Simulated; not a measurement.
# SiOF (quartet): one geometry, many settings

Aim: run SiOF (quartet) at one geometry under a spread of methods and options, and see what each costs and gives.

Computed with an electronic-structure code, Gaussian basis. Level: the settings change from run to run.

23 further runs of the same task are left out: 4 for a known fault of the program, 8 that didn't finish, 11 set aside as unsound or not needed.

### 1 What is computed

The geometry is a PBE0/def2-TZVP stationary point (not a proven minimum) of the parent state, kept for this charge and spin.

3 atoms, charge 0, spin multiplicity 4.

Atoms are counted from 1 here; the program's logs count them from 0.

Bond lengths: F1–Si2 1.587 Å, Si2–O3 1.520 Å. Angles: F1–Si2–O3 126.9°.

### 2 NEVPT2(3,10)/cc-pVDZ

File in.yaml:

```yaml
crystal:
  periodic: [false, false, false]
  atoms:
    - {symbol: F, position_ang: [0.000000, -0.279589, 1.346482]}
    - {symbol: Si, position_ang: [0.000000, 0.382864, -0.095161]}
    - {symbol: O, position_ang: [0.000000, -0.340087, -1.431827]}
basis:
  gaussian: {orbitals: cc-pVDZ}
magnetization: {spin_polarized: false, initial_magnetization: 3}
hamiltonian: {pseudopotentials: {relativity: scalar}}
correlation: {method: sc_nevpt2, electrons: valence, active_space: {window: {electrons: 3, orbitals: 10}, states: [{multiplicity: 4, weights: [0.5, 1, 1]}], root: 2}}
output: {forces: true}
```

On the command line:

```
> dft run in.yaml --threads 1 --pin off --events-out ev --progress --plain --max-ram 2393MiB
```

The program printed:

```text
Functional definition: HF
  name "HF"
  cite "Fock, Z. Phys. 61, 126 (1930) doi:10.1007/BF01340294"
  parent pbe
  exchange = exact_x
  correlation = 0
794 factors; integrals over basis functions are off by at most 1.1e-7 eV
mean field evaluation 1: about -12618.4114 eV, gradient 2.3e1 eV
mean field evaluation 2: about -12618.4711 eV, gradient 2.3e1 eV
mean field evaluation 4: about -12620.2471 eV, gradient 2.5e0 eV
mean field evaluation 8: about -12620.3020 eV, gradient 3.1e-1 eV
mean field evaluation 16: about -12620.3067 eV, gradient 1.5e-6 eV
mean field evaluation 32: about -12620.4975 eV, gradient 9.1e-6 eV
mean field evaluation 64: about -12620.4975 eV, gradient 4.0e-6 eV
mean field -12620.49747360 eV, -463.7947276744 hartree, gradient 4.0e-6 eV, S^2 3.750000; 6 other end points of the search recorded, 0 dependent functions left out
reference -12620.49747360 eV, -463.7947276744 hartree; 17, 14 occupied and 29, 32 virtual orbitals, 794 factors
state -12620.32425102 eV, -463.7883618620 hartree
state -12616.96067702 eV, -463.6647527972 hartree
state -12615.66247641 eV, -463.6170448050 hartree
state -12620.32425102 eV, -463.7883618620 hartree; corrected -12630.84898245 eV, -464.1751386081 hartree
state -12616.96067702 eV, -463.6647527972 hartree; corrected -12627.77565005 eV, -464.0621957256 hartree
state -12615.66247641 eV, -463.6170448050 hartree; corrected -12626.41537208 eV, -464.0122064322 hartree
the calculation of the forces begins
Total energy: -12626.41537208 eV, -464.0122064322 hartree
Relativity: scalar
Atom 0 at     0.000000    -0.279589     1.346482 Å, force    -0.000000    -3.786064     1.209790 eV/Å
Atom 1 at     0.000000     0.382864    -0.095161 Å, force     0.000000    10.962855     5.618127 eV/Å
Atom 2 at     0.000000    -0.340087    -1.431827 Å, force     0.000000    -7.176791    -6.827918 eV/Å
Dipole moment:     0.000000    -0.137649    -0.069350 e Å
```

Wall time 11 s (1 thread of Arm Neoverse V1, shared host).


### 3 HF/STO-3G

File in.yaml:

```yaml
crystal:
  periodic: [false, false, false]
  atoms:
    - {symbol: F, position_ang: [0.000000, -0.279589, 1.346482]}
    - {symbol: Si, position_ang: [0.000000, 0.382864, -0.095161]}
    - {symbol: O, position_ang: [0.000000, -0.340087, -1.431827]}
basis:
  gaussian: {orbitals: STO-3G}
magnetization: {spin_polarized: true, initial_magnetization: 3}
hamiltonian: {xc: hf}
accuracy: high
output: {orbitals: {seedname: orbitals}}
```

Launched as before.

The program printed:

```text
Functional definition: HF
  name "HF"
  cite "Fock, Z. Phys. 61, 126 (1930) doi:10.1007/BF01340294"
  parent pbe
  exchange = exact_x
  correlation = 0
333 factors; integrals over basis functions are off by at most 1.9e-8 eV
mean field evaluation 1: about -12442.5251 eV, gradient 9.3e0 eV
mean field evaluation 2: about -12442.6041 eV, gradient 9.3e0 eV
mean field evaluation 4: about -12443.8806 eV, gradient 1.6e0 eV
mean field evaluation 8: about -12443.9660 eV, gradient 6.5e-3 eV
mean field evaluation 16: about -12444.0411 eV, gradient 3.7e-1 eV
mean field evaluation 32: about -12444.0449 eV, gradient 1.5e-1 eV
mean field evaluation 64: about -12443.9650 eV, gradient 3.6e-3 eV
mean field -12444.11371777 eV, -457.3127442049 hartree, gradient 7.2e-9 eV, S^2 3.757747; 3 other end points of the search recorded, 0 dependent functions left out
reference -12444.11371777 eV, -457.3127442049 hartree; 17, 14 occupied and 2, 5 virtual orbitals, 333 factors
Total energy: -12444.11371777 eV, -457.3127442049 hartree
```

Run time: 0.24 s. Hardware: 1 thread of Arm Neoverse V1, shared host.

From the report: ⟨S²⟩ of the determinant 3.758 (pure quartet: 3.75).

### 4 NEVPT2(7,8)/6-31G

File in.yaml:

```yaml
crystal:
  periodic: [false, false, false]
  atoms:
    - {symbol: F, position_ang: [0.000000, -0.279589, 1.346482]}
    - {symbol: Si, position_ang: [0.000000, 0.382864, -0.095161]}
    - {symbol: O, position_ang: [0.000000, -0.340087, -1.431827]}
basis:
  gaussian: {orbitals: 6-31G}
magnetization: {spin_polarized: false, initial_magnetization: 3}
correlation: {method: sc_nevpt2, electrons: all, active_space: {window: {electrons: 7, orbitals: 8}}}
output: {forces: true}
```

The command is unchanged.

The program printed, shortened:

```text
Functional definition: HF
  name "HF"
  cite "Fock, Z. Phys. 61, 126 (1930) doi:10.1007/BF01340294"
  parent pbe
[...]
291 factors; integrals over basis functions are off by at most 1.5e-4 eV
[...]
mean field -12598.71881650 eV, -462.9943767881 hartree, gradient 2.2e-6 eV, S^2 3.750000; 7 other end points of the search recorded, 0 dependent functions left out
reference -12598.71881650 eV, -462.9943767881 hartree; 17, 14 occupied and 14, 17 virtual orbitals, 291 factors
state -12600.42841705 eV, -463.0572034493 hartree
state -12600.42841705 eV, -463.0572034493 hartree; corrected -12605.12761935 eV, -463.2298959488 hartree
state -12600.13582253 eV, -463.0464507992 hartree
state -12600.13582253 eV, -463.0464507992 hartree; corrected -12604.98006431 eV, -463.2244734009 hartree
state -12600.42841705 eV, -463.0572034493 hartree; corrected -12605.12761935 eV, -463.2298959488 hartree
the orbitals are reached from a further start. From the first start the search ends at -12600.13581371 eV, -463.0464504751 hartree
[...]
Total energy: -12605.12761935 eV, -463.2298959488 hartree
Atom 0 at     0.000000    -0.279589     1.346482 Å, force     0.000000    -2.143173     3.987523 eV/Å
Atom 1 at     0.000000     0.382864    -0.095161 Å, force    -0.000001     8.926900     7.935048 eV/Å
Atom 2 at     0.000000    -0.340087    -1.431827 Å, force     0.000000    -6.783727   -11.922571 eV/Å
Dipole moment:     0.000000     0.296781    -0.151157 e Å
```

It took 13 s on 1 thread of Arm Neoverse V1, shared host.

From the report: 778 determinants; active occupations 1.98, 1.98, 1.00, 1.00, 0.99, 0.02, 0.02, 0.01.

### 5 HF/cc-pVDZ

File in.yaml:

```yaml
crystal:
  periodic: [false, false, false]
  atoms:
    - {symbol: F, position_ang: [0.000000, -0.279589, 1.346482]}
    - {symbol: Si, position_ang: [0.000000, 0.382864, -0.095161]}
    - {symbol: O, position_ang: [0.000000, -0.340087, -1.431827]}
basis:
  gaussian: {orbitals: cc-pVDZ}
magnetization: {spin_polarized: false, initial_magnetization: 3}
hamiltonian: {xc: hf}
output: {forces: true, orbitals: {seedname: orbitals}}
```

Same command.

The program printed, shortened:

```text
Functional definition: HF
  name "HF"
  cite "Fock, Z. Phys. 61, 126 (1930) doi:10.1007/BF01340294"
  parent pbe
[...]
443 factors; integrals over basis functions are off by at most 5.1e-4 eV
[...]
mean field -12602.20805999 eV, -463.1226041211 hartree, gradient 3.3e-6 eV, S^2 3.750000; 2 other end points of the search recorded, 0 dependent functions left out
[...]
reference -12602.20805999 eV, -463.1226041211 hartree; 17, 14 occupied and 29, 32 virtual orbitals, 443 factors
Total energy: -12602.20805999 eV, -463.1226041211 hartree
Atom 0 at     0.000000    -0.279589     1.346482 Å, force    -0.000000    -1.316473     1.607020 eV/Å
Atom 1 at     0.000000     0.382864    -0.095161 Å, force    -0.000000     6.367958     6.580034 eV/Å
Atom 2 at     0.000000    -0.340087    -1.431827 Å, force     0.000000    -5.051485    -8.187054 eV/Å
Dipole moment:    -0.000000     0.180669    -0.162327 e Å
```

Wall time 0.84 s (1 thread of Arm Neoverse V1, shared host).

### 6 All runs side by side

Where basis and cores are those of an earlier UCCSDT(Q)/cc-pVDZ run (-12613.2655 eV), and the state is the same kind, the miss against it is given.

| level | correlated | functions | energy (eV) | from UCCSDT(Q) (meV) | time |
| --- | --- | --- | --- | --- | --- |
| NEVPT2(3,10)/cc-pVDZ (excited root 2 of an average, relativity set) | valence | 46 | -12626.4154 |  | 11 s |
| HF/STO-3G |  | 19 | -12444.1137 |  | 0.24 s |
| NEVPT2(7,8)/6-31G | all | 31 | -12605.1276 |  | 13 s |
| HF/cc-pVDZ |  | 46 | -12602.2081 | 11057.4 | 0.84 s |

### 7 Results

```
quantity                    value
    runs                        4
quickest        HF/STO-3G, 0.24 s
 slowest  NEVPT2(7,8)/6-31G, 13 s
```

What this shows: Total energies in different bases, with other cores or another treatment of relativity can't be set against each other. NEVPT2(7,8)/6-31G took 54 times as long as HF/STO-3G; the jobs differ in more than the method. Hartree-Fock, CASSCF and CASCI lack dynamic correlation by design.
